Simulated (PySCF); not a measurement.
# 1,3,5-Trioxane (C₃H₆O₃): electronic excitations at several levels of theory, part 2 of 2

PySCF 2.14.0. Atoms count from 0. Earlier steps stand in the parts before.

## (6) TDDFT and polarisability: PBE0/6-31G*

Job settings and geometry (Å):

```
{"job": {"kind": "uv", "xc": "PBE0", "basis": "6-31G*"}, "charge": 0, "multiplicity": 1}
C      0.989032     0.413130     0.782772
O     -0.219000     1.104319     0.859479
C     -1.022550     0.781408    -0.232585
O     -1.243152    -0.592522    -0.317803
C     -0.026806    -1.269799    -0.380274
O      0.786956    -0.963993     0.709509
H      1.560544     0.625450     1.695041
H      1.559447     0.755908    -0.112539
H     -0.540417     1.141853    -1.171818
H     -1.993839     1.273677    -0.097745
H      0.501192    -1.005425    -1.326699
H     -0.235867    -2.346734    -0.356352
```

With the program's defaults for keys left out, this is: TDDFT PBE0/6-31G*, vertical, gas phase, core orbitals frozen in the response.

Standard output:

```text
coarse grid: 10240 points
cycle   1  E = -343.1084791025  dE =  1.136e+00  |g| = 8.497e-01  |ddm| = 3.245e+00
cycle   2  E = -343.0060195289  dE =  1.025e-01  |g| = 1.136e+00  |ddm| = 1.461e+00
cycle   3  E = -343.2399555978  dE = -2.339e-01  |g| = 4.349e-02  |ddm| = 8.805e-01
cycle   4  E = -343.2403230228  dE = -3.674e-04  |g| = 7.284e-03  |ddm| = 3.446e-02
cycle   5  E = -343.2403348407  dE = -1.182e-05  |g| = 1.532e-03  |ddm| = 8.472e-03
cycle   6  E = -343.2403353694  dE = -5.287e-07  |g| = 5.706e-04  |ddm| = 2.198e-03
final grid: 99480 points
cycle   7  E = -343.1881833172  dE = -2.001e-05  |g| = 1.276e-02  |ddm| = 2.443e-02
cycle   8  E = -343.1881614823  dE =  2.183e-05  |g| = 1.695e-02  |ddm| = 1.813e-02
cycle   9  E = -343.1882146036  dE = -5.312e-05  |g| = 7.276e-04  |ddm| = 1.046e-02
cycle  10  E = -343.1882147322  dE = -1.286e-07  |g| = 1.301e-04  |ddm| = 9.251e-04
cycle  11  E = -343.1882147356  dE = -3.345e-09  |g| = 3.331e-05  |ddm| = 1.494e-04
cycle  12  E = -343.1882147358  dE = -1.844e-10  |g| = 1.623e-05  |ddm| = 4.067e-05
converged SCF energy = -343.1882147358

Static polarisability (au): isotropic 38.730, principal 34.573 40.799 40.817

Singlet excitations
state   eV       nm        f      main configurations
  1   9.4176    131.7   0.07018   H->L 0.94
  2   9.7184    127.6   0.00271   H-1->L 0.63, H->L+1 0.31
  3   9.7204    127.6   0.00283   H-2->L 0.62, H->L+2 0.32
  4   9.9374    124.8   0.03775   H->L+2 0.51, H-2->L 0.34
  5   9.9398    124.7   0.03890   H->L+1 0.52, H-1->L 0.33
  6  10.1578    122.1   0.02264   H-1->L+1 0.43, H-2->L+2 0.40, H->L+3 0.14
  7  10.2043    121.5   0.00001   H-1->L+2 0.50, H-2->L+1 0.48
  8  10.2390    121.1   0.01272   H-2->L+1 0.34, H-1->L+2 0.33, H-2->L+2 0.11
  9  10.2409    121.1   0.01304   H-2->L+2 0.34, H-1->L+1 0.32, H-2->L+1 0.11
 10  10.3486    119.8   0.14280   H->L+3 0.78

Triplet excitations (Tamm-Dancoff, eV): 8.8350 9.2050 9.2071 9.4452
```

It took 9.1 s on 1 thread of Arm Neoverse V1, shared host; peak memory 0.53 GiB.

In short: HOMO -7.84 eV, LUMO 2.88 eV; lowest singlet 9.42 eV.

## (7) TDDFT and polarisability: PBE0/def2-SVP

The job, as its differences from that of step 6:

```diff
@@ -1,2 +1,2 @@
-{"job": {"kind": "uv", "xc": "PBE0", "basis": "6-31G*"}, "charge": 0, "multiplicity": 1}
+{"job": {"kind": "uv", "xc": "PBE0", "basis": "def2-SVP"}, "charge": 0, "multiplicity": 1}
 C      0.989032     0.413130     0.782772
```

Method: TDDFT PBE0/def2-SVP, vertical, gas phase, core orbitals frozen in the response.

Standard output:

```text
coarse grid: 10240 points
cycle   1  E = -342.7425328608  dE =  1.095e+00  |g| = 8.493e-01  |ddm| = 3.532e+00
cycle   2  E = -342.6436732740  dE =  9.886e-02  |g| = 1.123e+00  |ddm| = 1.452e+00
cycle   3  E = -342.8720795549  dE = -2.284e-01  |g| = 5.041e-02  |ddm| = 8.650e-01
cycle   4  E = -342.8725267294  dE = -4.472e-04  |g| = 7.922e-03  |ddm| = 3.641e-02
cycle   5  E = -342.8725371064  dE = -1.038e-05  |g| = 2.540e-03  |ddm| = 8.597e-03
cycle   6  E = -342.8725385956  dE = -1.489e-06  |g| = 5.119e-04  |ddm| = 2.922e-03
final grid: 99480 points
cycle   7  E = -342.9386866024  dE = -2.866e-05  |g| = 1.300e-02  |ddm| = 3.016e-02
cycle   8  E = -342.9386624555  dE =  2.415e-05  |g| = 1.749e-02  |ddm| = 1.947e-02
cycle   9  E = -342.9387177847  dE = -5.533e-05  |g| = 5.159e-04  |ddm| = 1.136e-02
cycle  10  E = -342.9387178495  dE = -6.478e-08  |g| = 1.396e-04  |ddm| = 7.724e-04
cycle  11  E = -342.9387178536  dE = -4.076e-09  |g| = 4.032e-05  |ddm| = 1.576e-04
cycle  12  E = -342.9387178538  dE = -2.823e-10  |g| = 1.493e-05  |ddm| = 4.181e-05
converged SCF energy = -342.9387178538

Static polarisability (au): isotropic 39.152, principal 35.380 41.028 41.047

Singlet excitations
state   eV       nm        f      main configurations
  1   8.7736    141.3   0.12998   H->L 0.96
  2   9.1247    135.9   0.00040   H-1->L 0.93
  3   9.1280    135.8   0.00043   H-2->L 0.93
  4   9.5258    130.2   0.11127   H->L+1 0.93
  5   9.7108    127.7   0.04444   H->L+2 0.68, H->L+5 0.16
  6   9.7133    127.6   0.04402   H->L+3 0.66, H->L+4 0.18
  7   9.7888    126.7   0.00306   H-1->L+1 0.81, H->L+5 0.10
  8   9.7913    126.6   0.00266   H-2->L+1 0.80, H->L+4 0.10
  9   9.9472    124.6   0.00619   H->L+4 0.46, H-2->L+1 0.14, H-3->L 0.09
 10   9.9479    124.6   0.00666   H->L+5 0.47, H-1->L+1 0.13, H-4->L 0.08

Triplet excitations (Tamm-Dancoff, eV): 8.1603 8.8447 8.8483 9.0612
```

It took 11 s on 1 thread of Arm Neoverse V1, shared host; peak memory 0.54 GiB.

This run: HOMO -7.98 eV, LUMO 1.98 eV; lowest singlet 8.77 eV.

## (8) Excited states and response: PBE0/def2-TZVP

The job, as its differences from that of step 7:

```diff
@@ -1,2 +1,2 @@
-{"job": {"kind": "uv", "xc": "PBE0", "basis": "def2-SVP"}, "charge": 0, "multiplicity": 1}
+{"job": {"kind": "uv", "xc": "PBE0", "basis": "def2-TZVP"}, "charge": 0, "multiplicity": 1}
 C      0.989032     0.413130     0.782772
```

Level: TDDFT PBE0/def2-TZVP, vertical, gas phase, core orbitals frozen in the response.

Standard output:

```text
coarse grid: 10240 points
cycle   1  E = -343.2080825064  dE =  1.124e+00  |g| = 8.814e-01  |ddm| = 2.512e+00
cycle   2  E = -343.0775292525  dE =  1.306e-01  |g| = 1.243e+00  |ddm| = 1.284e+00
cycle   3  E = -343.3377068802  dE = -2.602e-01  |g| = 5.490e-02  |ddm| = 8.180e-01
cycle   4  E = -343.3381945054  dE = -4.876e-04  |g| = 1.412e-02  |ddm| = 4.100e-02
cycle   5  E = -343.3382264601  dE = -3.195e-05  |g| = 4.701e-03  |ddm| = 1.599e-02
cycle   6  E = -343.3382315235  dE = -5.063e-06  |g| = 7.675e-04  |ddm| = 4.341e-03
final grid: 99480 points
cycle   7  E = -343.3334665978  dE = -8.476e-05  |g| = 1.434e-02  |ddm| = 6.615e-02
cycle   8  E = -343.3334367482  dE =  2.985e-05  |g| = 1.966e-02  |ddm| = 1.528e-02
cycle   9  E = -343.3334998002  dE = -6.305e-05  |g| = 8.446e-04  |ddm| = 9.157e-03
cycle  10  E = -343.3334999478  dE = -1.476e-07  |g| = 2.690e-04  |ddm| = 1.129e-03
cycle  11  E = -343.3334999635  dE = -1.572e-08  |g| = 7.054e-05  |ddm| = 3.330e-04
cycle  12  E = -343.3334999644  dE = -9.295e-10  |g| = 1.803e-05  |ddm| = 6.838e-05
converged SCF energy = -343.3334999644

Static polarisability (au): isotropic 45.476, principal 41.319 47.545 47.566

Singlet excitations
state   eV       nm        f      main configurations
  1   8.4182    147.3   0.11212   H->L 0.95
  2   8.7692    141.4   0.00024   H-1->L 0.79, H->L+2 0.18
  3   8.7719    141.3   0.00022   H-2->L 0.79, H->L+3 0.18
  4   9.0637    136.8   0.10951   H->L+1 0.93
  5   9.0980    136.3   0.03773   H->L+2 0.68, H-1->L 0.18
  6   9.0989    136.3   0.03706   H->L+3 0.68, H-2->L 0.18
  7   9.4411    131.3   0.00363   H-1->L+1 0.69, H->L+5 0.23
  8   9.4430    131.3   0.00307   H-2->L+1 0.66, H->L+4 0.26
  9   9.4649    131.0   0.01184   H-1->L+2 0.61, H-2->L+3 0.21
 10   9.4693    130.9   0.00861   H->L+5 0.20, H-1->L+1 0.20, H-2->L+2 0.16

Triplet excitations (Tamm-Dancoff, eV): 7.8854 8.5029 8.5053 8.6681
```

It took 28 s on 1 thread of Arm Neoverse V1, shared host; peak memory 0.87 GiB.

In short: HOMO -8.08 eV, LUMO 1.52 eV; lowest singlet 8.42 eV.

## (9) Run by run: electronic excitations

Excitations and ground-state properties, with basis size and wall time:

| run | lowest singlet (eV) | brightest (eV) | f | gap (eV) | α (Å³) | μ (D) | functions | time |
| --- | --- | --- | --- | --- | --- | --- | --- | --- |
| CAM-B3LYP/def2-SVPD | 8.08 | 8.72 | 0.168 | 11.03 | 7.00 | 2.10 | 177 | 1.8 min |
| wB97X-D/def2-SVPD | 8.29 | 8.96 | 0.170 | 12.49 | 6.97 | 2.04 | 177 | 94 s |
| LC-wPBE/def2-SVPD | 8.64 | 9.29 | 0.182 | 13.36 | 6.84 | 2.13 | 177 | 2.7 min |
| PBE0/6-31G* | 9.42 | 10.35 | 0.143 | 10.73 | 5.74 | 1.82 | 96 | 9.1 s |
| PBE0/def2-SVP | 8.77 | 8.77 | 0.130 | 9.96 | 5.80 | 1.91 | 114 | 11 s |
| PBE0/def2-TZVP | 8.42 | 8.42 | 0.112 | 9.60 | 6.74 | 1.83 | 222 | 28 s |

Measured dipole: 2.08 D (gas; NIST CCCBDB Release 22 (SRD 101), experimental dipoles).

Measured polarisability: 7.02 Å³ (gas; NIST CCCBDB Release 22 (SRD 101), experimental polarizabilities).

## (10) Outcome

What follows sums up all 2 parts.

| quantity | value |
| --- | --- |
| point group | C3v |
| rotational constants (main isotopes) | 5.36, 5.36, 2.98 GHz |
| lowest singlet (CAM-B3LYP/def2-SVPD) | 8.08 eV (153 nm), f = 0.047 |
| brightest single state of those computed | state 4, 8.72 eV, f = 0.168 |
| lowest triplet | 7.78 eV |
| vertical ionisation energy (ΔSCF) | 10.67 eV |
| range of the lowest singlet | 8.08 to 9.42 eV |

Single values in the summary come from the first run of each kind that ended normally (CAM-B3LYP/def2-SVPD), which need not be the best level. The start was shaken at random, so part of the energy gained undoes that. Relaxing lowered the energy by 0.811 eV in 6 steps; the close pair that moved most is C0–O1, from 1.497 to 1.394 Å. The first singlet state (HOMO→LUMO 0.89) lies at 8.08 eV and is weak; of the 10 states computed, the strongest absorption comes from state 4 at 8.72 eV. The lowest triplet lies 0.30 eV below the lowest singlet (triplets in Tamm-Dancoff, singlets in full TDDFT). The dipole moment, 2.10 D, compares with 2.08 D measured (one conformer here). The polarisability is 0 % below the measured 7.02 Å³. The lowest singlet runs from 8.08 eV (CAM-B3LYP/def2-SVPD) to 9.42 eV (PBE0/6-31G*), while the orbital gap spans 9.60 to 13.36 eV. The lowest state need not be the same one in every run. The runs solved for a few states only, so the brightest column depends on that window. For the measured dipole, CAM-B3LYP/def2-SVPD misses least (0.02 D, 1.8 min) and PBE0/6-31G* most (0.26 D, 9.1 s). For the measured polarisability, CAM-B3LYP/def2-SVPD misses least (0.02 Å³, 1.8 min) and PBE0/6-31G* most (1.28 Å³, 9.1 s). One molecule ranks no method: errors cancel, and vibration and temperature are missing from all runs.
